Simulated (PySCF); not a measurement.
Bonds (- single, = double, # triple, : aromatic): C1-O2, O2-C3, C3-C4, C3-C5, C3-C6. C1 carries H7, H8, H9; C4 carries H10, H11, H12; C5 carries H13, H14, H15; C6 carries H16, H17, H18.

GIAO shifts from PySCF 2.14 on PBE0-D3(BJ)/def2-TZVP geometries (one conformer, non-relativistic, equivalent nuclei averaged), against TMS at the same level and in the same medium; PCM means IEF-PCM chloroform.

Measured (solution, not stated per compound (mostly CDCl3 or CCl4); Pretsch, Buehlmann, Badertscher, Structure Determination of Organic Compounds, 4th ed. (2009)): C1 49.4, C3 72.7, C4/C5/C6 27.0 ppm.

Task: Which unscaled values do B97-2/pcSseg-2, gas; WP04/pcSseg-2, PCM; wB97X-D/pcSseg-2, PCM give, and how close are they?

Result: 
```
   atoms  measured  B97-2/pcSseg-2, gas  WP04/pcSseg-2, PCM  wB97X-D/pcSseg-2, PCM
      C1      49.4                 51.7                54.6                   52.6
      C3      72.7                 75.9                82.8                   77.5
C4/C5/C6      27.0                 28.6                29.2                   29.7
```

Mean absolute error for ¹³C: B97-2/pcSseg-2, gas 2.4, WP04/pcSseg-2, PCM 5.8, wB97X-D/pcSseg-2, PCM 3.6 ppm.

Wall times with 18 atoms in the input: B97-2/pcSseg-2 NMR shielding, 1.8 min; WP04/pcSseg-2 NMR shielding, 1.9 min; wB97X-D/pcSseg-2 NMR shielding, 1.9 min. They ran on 2 threads of Intel Xeon at 2.7 GHz. The times give a sense of scale, and aren't a controlled comparison. The hosts were shared with other jobs, which can slow a run.
